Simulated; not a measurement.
# CHN (singlet): one geometry, many settings

Aim: run CHN (singlet) at one geometry under a spread of methods and options, and see what each costs and gives.

The runs use an electronic-structure code, Gaussian basis; the settings change from run to run.

13 further runs of the same task are left out: 5 that didn't finish, 8 set aside as unsound or not needed. Runs told in other sessions of the task aren't counted.

### 1 The geometry

The geometry is a PBE0/def2-TZVP stationary point (not a proven minimum).

3 atoms, charge 0, spin multiplicity 1.

Atoms are counted from 1 here; the program's logs count them from 0.

Bond lengths: N1–C2 1.163 Å, N1–H3 0.997 Å. Angles: C2–N1–H3 180.0°.

### 2 BCCD(T)/def2-SVP

Contents of in.yaml:

```yaml
crystal:
  periodic: [false, false, false]
  atoms:
    - {symbol: N, position_ang: [0.000000, 0.000000, 0.055493]}
    - {symbol: C, position_ang: [0.000000, 0.000000, -1.107975]}
    - {symbol: H, position_ang: [0.000000, 0.000000, 1.052482]}
basis:
  gaussian: {orbitals: def2-SVP}
magnetization: {spin_polarized: true, initial_magnetization: 0}
hamiltonian: {xc: {name: PBE}}
correlation: {method: bccd_t, electrons: all, diis_vectors: 1}
```

The run is started by

```bash
dft run in.yaml --threads 1 --pin off --events-out ev --progress --plain --max-ram 2393MiB
```

Output:

```text
Functional definition: PBE
  name "PBE"
  cite "Perdew, Burke & Ernzerhof, Phys. Rev. Lett. 77, 3865 (1996) doi:10.1103/PhysRevLett.77.3865"
  parent pbe
  parameter kappa = 0.804
  parameter beta = 0.06672455060314922
  exchange = pbe_x(kappa = kappa, mu = beta*pi^2/3)
  correlation = pbe_c(beta = beta)
341 factors; integrals over basis functions are off by at most 1.3e-3 eV
mean field evaluation 1: about -2533.1371 eV, gradient 2.8e1 eV
mean field evaluation 2: about -2533.1311 eV, gradient 2.8e1 eV
mean field evaluation 4: about -2535.0057 eV, gradient 1.7e1 eV
mean field evaluation 8: about -2536.4656 eV, gradient 2.0e-2 eV
mean field -2536.46561255 eV, -93.2133919830 hartree, gradient 2.9e-6 eV, S^2 0.000000; 0 other end points of the search recorded, 0 dependent functions left out
reference -2524.45847113 eV, -92.7721376747 hartree; 7, 7 occupied and 26, 26 virtual orbitals, 341 factors
second order -7.95111589 eV of doubles, -0.30895370 eV of singles
cycle   1  -7.87355447 eV  change    3.7e-1 eV  update   9.1e-2
cycle   2  -8.12302962 eV  change   -2.5e-1 eV  update   3.7e-2
cycle   3  -8.17971790 eV  change   -5.7e-2 eV  update   1.3e-2
cycle   4  -8.19898125 eV  change   -1.9e-2 eV  update   5.1e-3
cycle   5  -8.20860573 eV  change   -9.6e-3 eV  update   2.6e-3
cycle   6  -8.21028913 eV  change   -1.7e-3 eV  update   1.2e-3
cycle   7  -8.21119855 eV  change   -9.1e-4 eV  update   6.8e-4
cycle   8  -8.21219768 eV  change   -1.0e-3 eV  update   3.2e-4
cycle   9  -8.21245051 eV  change   -2.5e-4 eV  update   1.7e-4
cycle  10  -8.21259207 eV  change   -1.4e-4 eV  update   8.5e-5
cycle  11  -8.21263218 eV  change   -4.0e-5 eV  update   4.6e-5
cycle  12  -8.21268833 eV  change   -5.6e-5 eV  update   2.1e-5
cycle  13  -8.21270215 eV  change   -1.4e-5 eV  update   1.1e-5
cycle  14  -8.21270819 eV  change   -6.0e-6 eV  update   5.3e-6
perturbative correction -0.34157977 eV, -0.0125528249 hartree
Total energy: -2533.01275909 eV, -93.0865019588 hartree
```

It took 1.5 s on 1 thread of Arm Neoverse V1, shared host.

From the report: ⟨S²⟩ of the determinant 0.000 (pure singlet: 0.00); correlation -8.5543 eV; largest double amplitude 0.08.

### 3 CCSD(T)/def2-SVPD

Contents of in.yaml:

```yaml
crystal:
  periodic: [false, false, false]
  atoms:
    - {symbol: N, position_ang: [0.000000, 0.000000, 0.055493]}
    - {symbol: C, position_ang: [0.000000, 0.000000, -1.107975]}
    - {symbol: H, position_ang: [0.000000, 0.000000, 1.052482]}
basis:
  gaussian: {orbitals: def2-SVPD, point_charges: [{charge: -1.00, position_ang: [2.807, -0.699, -0.831]}]}
magnetization: {spin_polarized: false}
hamiltonian: {xc: {name: r2SCAN}}
correlation: {method: ccsd_t, electrons: outside_noble_gas, diis_vectors: 4}
```

Same command.

Output:

```text
Functional definition: r2SCAN
  name "r2SCAN"
  cite "Furness, Kaplan, Ning, Perdew & Sun, J. Phys. Chem. Lett. 11, 8208 (2020) doi:10.1021/acs.jpclett.0c02405"
  cite "Furness, Kaplan, Ning, Perdew & Sun, J. Phys. Chem. Lett. 11, 9248 (2020) doi:10.1021/acs.jpclett.0c03077"
  parent r2scan
  parameter k0 = 0.174
  parameter k1 = 0.065
  parameter a1 = 4.9479
  exchange = r2scan_x(k0 = k0, k1 = k1, a1 = a1)
  correlation = r2scan_c
479 factors; integrals over basis functions are off by at most 7.8e-4 eV
mean field evaluation 1: about -2535.3803 eV, gradient 3.7e1 eV
mean field evaluation 2: about -2535.3804 eV, gradient 3.7e1 eV
mean field evaluation 4: about -2537.2174 eV, gradient 2.0e1 eV
mean field evaluation 8: about -2538.1732 eV, gradient 7.7e-2 eV
mean field evaluation 16: about -2538.1732 eV, gradient 4.1e-6 eV
mean field -2538.17323350 eV, -93.2761458953 hartree, gradient 4.1e-6 eV, S^2 0.000000; 0 other end points of the search recorded, 0 dependent functions left out
2 core orbitals not correlated: weight in the atoms' cores, before any rotation towards them, 1.000 or more for the frozen orbitals, at most 0.000 for the correlated occupied ones
reference -2524.69936729 eV, -92.7809904453 hartree; 5, 5 occupied and 41, 41 virtual orbitals, 479 factors
second order -8.04875524 eV of doubles, -0.19877804 eV of singles
cycle   1  -7.92034317 eV  change    3.2e-1 eV  update   8.5e-2
cycle   2  -8.18503525 eV  change   -2.6e-1 eV  update   2.9e-2
cycle   3  -8.26607187 eV  change   -8.1e-2 eV  update   1.1e-2
cycle   4  -8.26490226 eV  change    1.2e-3 eV  update   2.7e-3
cycle   5  -8.26673273 eV  change   -1.8e-3 eV  update   9.1e-4
cycle   6  -8.26673499 eV  change   -2.3e-6 eV  update   2.3e-4
cycle   7  -8.26669155 eV  change    4.3e-5 eV  update   8.7e-5
cycle   8  -8.26677196 eV  change   -8.0e-5 eV  update   3.6e-5
cycle   9  -8.26674842 eV  change    2.4e-5 eV  update   1.4e-5
cycle  10  -8.26675931 eV  change   -1.1e-5 eV  update   5.0e-6
cycle  11  -8.26676036 eV  change   -1.1e-6 eV  update   2.2e-6
perturbative correction -0.38826773 eV, -0.0142685761 hartree
Total energy: -2533.35439539 eV, -93.0990568613 hartree
```

Run time: 1.6 s. Hardware: 1 thread of Arm Neoverse V1, shared host.

From the report: correlation -8.6550 eV; T1 0.008; largest double amplitude 0.05. The orbitals are Kohn-Sham ones, so correlation energy and T1 don't compare with those on Hartree-Fock orbitals.

### 4 CASSCF(2,9)/def2-SVP

Contents of in.yaml:

```yaml
crystal:
  periodic: [false, false, false]
  atoms:
    - {symbol: N, position_ang: [0.000000, 0.000000, 0.055493]}
    - {symbol: C, position_ang: [0.000000, 0.000000, -1.107975]}
    - {symbol: H, position_ang: [0.000000, 0.000000, 1.052482]}
basis:
  gaussian: {orbitals: def2-SVP}
correlation: {active_space: {window: {electrons: 2, orbitals: 9}}}
output: {forces: true}
```

The command is unchanged.

Output:

```text
Functional definition: HF
  name "HF"
  cite "Fock, Z. Phys. 61, 126 (1930) doi:10.1007/BF01340294"
  parent pbe
  exchange = exact_x
  correlation = 0
341 factors; integrals over basis functions are off by at most 1.3e-3 eV
mean field evaluation 1: about -2524.0115 eV, gradient 1.8e1 eV
mean field evaluation 2: about -2524.0133 eV, gradient 1.8e1 eV
mean field evaluation 4: about -2524.7992 eV, gradient 2.9e0 eV
mean field evaluation 8: about -2524.8203 eV, gradient 5.9e-5 eV
mean field -2524.82028656 eV, -92.7854341463 hartree, gradient 1.9e-6 eV, S^2 0.000000; 0 other end points of the search recorded, 0 dependent functions left out
reference -2524.82028656 eV, -92.7854341463 hartree; 7, 7 occupied and 26, 26 virtual orbitals, 341 factors
state -2525.71197270 eV, -92.8182030078 hartree
the orbitals are reached from a further start. From the first start the search ends at -2525.61900424 eV, -92.8147864796 hartree
the calculation of the forces begins
Total energy: -2525.71197270 eV, -92.8182030078 hartree
Atom 0 at     0.000000     0.000000     0.055493 Å, force    -0.000000    -0.000000    -0.814901 eV/Å
Atom 1 at     0.000000     0.000000    -1.107975 Å, force     0.000000     0.000000     1.207583 eV/Å
Atom 2 at     0.000000     0.000000     1.052482 Å, force    -0.000000    -0.000000    -0.392682 eV/Å
Dipole moment:    -0.000000    -0.000000     0.570894 e Å
```

Wall time 5.5 s (1 thread of Arm Neoverse V1, shared host).

From the report: 81 determinants; active occupations 1.95, 0.02, 0.02, 0.01, 0.00, 0.00, 0.00, 0.00, 0.00.

### 5 BCCD/cc-pVDZ

in.yaml: that of step 4 with these lines changed.

```diff
@@ -7,4 +7,6 @@
 basis:
-  gaussian: {orbitals: def2-SVP}
-correlation: {active_space: {window: {electrons: 2, orbitals: 9}}}
-output: {forces: true}
+  gaussian: {orbitals: cc-pVDZ}
+magnetization: {spin_polarized: false}
+hamiltonian: {xc: {name: B3LYP}}
+correlation: {method: bccd, electrons: valence}
+accuracy: high
```

The command is unchanged.

Output:

```text
Functional definition: B3LYP
  name "B3LYP"
  cite "Stephens, Devlin, Chabalowski & Frisch, J. Phys. Chem. 98, 11623 (1994) doi:10.1021/j100096a001"
  cite "Becke, Phys. Rev. A 38, 3098 (1988) doi:10.1103/PhysRevA.38.3098"
  cite "Lee, Yang & Parr, Phys. Rev. B 37, 785 (1988) doi:10.1103/PhysRevB.37.785"
  cite "Vosko, Wilk & Nusair, Can. J. Phys. 58, 1200 (1980) doi:10.1139/p80-159"
  parameter a0 = 0.2
  parameter ax = 0.72
  parameter ac = 0.81
  exchange = (1 - a0 - ax)*slater_x + ax*b88_x + a0*exact_x
  correlation = (1 - ac)*vwn_rpa_c + ac*lyp_c
637 factors; integrals over basis functions are off by at most 2.9e-9 eV
mean field evaluation 1: about -2539.2028 eV, gradient 3.5e1 eV
mean field evaluation 2: about -2539.1998 eV, gradient 3.5e1 eV
mean field evaluation 4: about -2541.1981 eV, gradient 1.5e1 eV
mean field evaluation 8: about -2541.6996 eV, gradient 7.5e-3 eV
mean field evaluation 16: about -2541.6996 eV, gradient 6.8e-8 eV
mean field -2541.69961106 eV, -93.4057378807 hartree, gradient 6.8e-8 eV, S^2 0.000000; 0 other end points of the search recorded, 0 dependent functions left out
2 core orbitals not correlated: weight in the atoms' cores, before any rotation towards them, 1.000 or more for the frozen orbitals, at most 0.000 for the correlated occupied ones
reference -2526.76067521 eV, -92.8567421142 hartree; 5, 5 occupied and 26, 26 virtual orbitals, 637 factors
second order -7.69552373 eV of doubles, -0.19885286 eV of singles
cycle   1  -7.63957881 eV  change    2.5e-1 eV  update   8.5e-2
cycle   2  -7.87077966 eV  change   -2.3e-1 eV  update   3.3e-2
cycle   3  -7.95393643 eV  change   -8.3e-2 eV  update   1.2e-2
cycle   4  -7.96629743 eV  change   -1.2e-2 eV  update   4.2e-3
cycle   5  -7.96631209 eV  change   -1.5e-5 eV  update   1.1e-3
cycle   6  -7.96678918 eV  change   -4.8e-4 eV  update   2.9e-4
cycle   7  -7.96677108 eV  change    1.8e-5 eV  update   8.7e-5
cycle   8  -7.96675624 eV  change    1.5e-5 eV  update   3.0e-5
cycle   9  -7.96675134 eV  change    4.9e-6 eV  update   1.1e-5
cycle  10  -7.96674357 eV  change    7.8e-6 eV  update   3.3e-6
cycle  11  -7.96674452 eV  change   -9.5e-7 eV  update   9.8e-7
cycle  12  -7.96674445 eV  change    6.0e-8 eV  update   2.8e-7
cycle  13  -7.96674463 eV  change   -1.7e-7 eV  update   8.8e-8
cycle  14  -7.96674463 eV  change   -2.5e-9 eV  update   2.6e-8
cycle  15  -7.96674326 eV  change    1.4e-6 eV  update   1.5e-7
cycle  16  -7.96674341 eV  change   -1.5e-7 eV  update   6.0e-8
cycle  17  -7.96674333 eV  change    8.3e-8 eV  update   1.7e-8
cycle  18  -7.96674331 eV  change    1.7e-8 eV  update   4.5e-9
cycle  19  -7.96674331 eV  change    3.1e-9 eV  update   1.2e-9
cycle  20  -7.96674331 eV  change   8.2e-10 eV  update  3.4e-10
Total energy: -2534.72741852 eV, -93.1495145306 hartree
```

It took 1.4 s on 1 thread of Arm Neoverse V1, shared host.

From the report: correlation -7.9667 eV; largest double amplitude 0.08.

### 6 BCCD(T) on RHF/cc-pVTZ

in.yaml: that of step 5 with these lines changed.

```diff
@@ -7,6 +7,6 @@
 basis:
-  gaussian: {orbitals: cc-pVDZ}
+  gaussian: {orbitals: cc-pVTZ}
 magnetization: {spin_polarized: false}
-hamiltonian: {xc: {name: B3LYP}}
-correlation: {method: bccd, electrons: valence}
+correlation: {method: bccd_t, electrons: outside_noble_gas}
 accuracy: high
+output: {forces: true}
```

Launched as before.

Output:

```text
Functional definition: HF
  name "HF"
  cite "Fock, Z. Phys. 61, 126 (1930) doi:10.1007/BF01340294"
  parent pbe
  exchange = exact_x
  correlation = 0
1080 factors; integrals over basis functions are off by at most 3.1e-9 eV
mean field evaluation 1: about -2526.7330 eV, gradient 2.2e1 eV
mean field evaluation 2: about -2526.7349 eV, gradient 2.2e1 eV
mean field evaluation 4: about -2527.7142 eV, gradient 3.2e0 eV
mean field evaluation 8: about -2527.7392 eV, gradient 7.6e-5 eV
mean field evaluation 16: about -2527.7122 eV, gradient 3.2e0 eV
mean field -2527.73918509 eV, -92.8927016888 hartree, gradient 1.6e-8 eV, S^2 0.000000; 0 other end points of the search recorded, 0 dependent functions left out
2 core orbitals not correlated: weight in the atoms' cores, before any rotation towards them, 1.000 or more for the frozen orbitals, at most 0.000 for the correlated occupied ones
reference -2527.73918509 eV, -92.8927016888 hartree; 5, 5 occupied and 67, 67 virtual orbitals, 1080 factors
second order -9.03288806 eV of doubles, -0.00000000 eV of singles
cycle   1  -8.93369180 eV  change    9.9e-2 eV  update   8.0e-2
cycle   2  -9.19244768 eV  change   -2.6e-1 eV  update   2.9e-2
cycle   3  -9.26815540 eV  change   -7.6e-2 eV  update   1.4e-2
cycle   4  -9.26508289 eV  change    3.1e-3 eV  update   4.7e-3
cycle   5  -9.26296411 eV  change    2.1e-3 eV  update   1.5e-3
cycle   6  -9.26337862 eV  change   -4.1e-4 eV  update   4.5e-4
cycle   7  -9.26317681 eV  change    2.0e-4 eV  update   1.5e-4
cycle   8  -9.26308246 eV  change    9.4e-5 eV  update   4.4e-5
cycle   9  -9.26307869 eV  change    3.8e-6 eV  update   1.2e-5
cycle  10  -9.26306926 eV  change    9.4e-6 eV  update   3.5e-6
cycle  11  -9.26306925 eV  change    5.7e-9 eV  update   1.2e-6
cycle  12  -9.26307019 eV  change   -9.4e-7 eV  update   3.4e-7
cycle  13  -9.26307036 eV  change   -1.7e-7 eV  update   1.1e-7
cycle  14  -9.26307052 eV  change   -1.6e-7 eV  update   4.1e-8
cycle  15  -9.26307048 eV  change    4.2e-8 eV  update   2.2e-8
cycle  16  -9.26306979 eV  change    6.9e-7 eV  update   1.3e-7
cycle  17  -9.26306984 eV  change   -4.7e-8 eV  update   3.6e-8
cycle  18  -9.26306978 eV  change    5.6e-8 eV  update   1.5e-8
cycle  19  -9.26306977 eV  change    7.2e-9 eV  update   4.7e-9
cycle  20  -9.26306978 eV  change   -1.6e-9 eV  update   2.0e-9
cycle  21  -9.26306977 eV  change    2.7e-9 eV  update   1.0e-9
cycle  22  -9.26306977 eV  change  -1.0e-10 eV  update  3.7e-10
perturbative correction -0.49258225 eV, -0.0181020639 hartree
the calculation of the forces begins
Total energy: -2537.49483711 eV, -93.2512152881 hartree
Atom 0 at     0.000000     0.000000     0.055493 Å, force    -0.000000    -0.000000     1.369570 eV/Å
Atom 1 at     0.000000     0.000000    -1.107975 Å, force     0.000000     0.000000    -1.318787 eV/Å
Atom 2 at     0.000000     0.000000     1.052482 Å, force     0.000000     0.000000    -0.050783 eV/Å
Dipole moment:    -0.000000    -0.000000     0.652749 e Å
```

It took 19 s on 1 thread of Arm Neoverse V1, shared host; peak memory 0.54 GiB.

From the report: correlation -9.7557 eV; largest double amplitude 0.07.

### 7 The runs in one table

Where basis and cores are those of an earlier RCCSDT(Q)/cc-pVTZ run (-2537.5269 eV), and the records show the same count of frozen orbitals and kind of state, the miss against it is given; a blank cell means that this couldn't be shown.

| level | correlated | functions | energy (eV) | from RCCSDT(Q) (meV) | time |
| --- | --- | --- | --- | --- | --- |
| BCCD(T)/def2-SVP (on PBE orbitals) | all | 33 | -2533.0128 |  | 1.5 s |
| CCSD(T)/def2-SVPD (beside a point charge, on r2SCAN orbitals) | outside noble gas | 48 | -2533.3544 |  | 1.6 s |
| CASSCF(2,9)/def2-SVP |  | 33 | -2525.7120 |  | 5.5 s |
| BCCD/cc-pVDZ (on B3LYP orbitals) | valence | 33 | -2534.7274 |  | 1.4 s |
| BCCD(T) on RHF/cc-pVTZ | outside noble gas | 74 | -2537.4948 | 32.1 | 19 s |

### 8 Outcome

| quantity | value |
| --- | --- |
| runs | 5 |
| quickest | BCCD/cc-pVDZ (on B3LYP orbitals), 1.4 s |
| slowest | BCCD(T) on RHF/cc-pVTZ, 19 s |

**Reading.** Total energies in different bases, with other cores or another treatment of relativity can't be set against each other. BCCD(T) on RHF/cc-pVTZ took 13 times as long as BCCD/cc-pVDZ (on B3LYP orbitals); the jobs differ in more than the method.
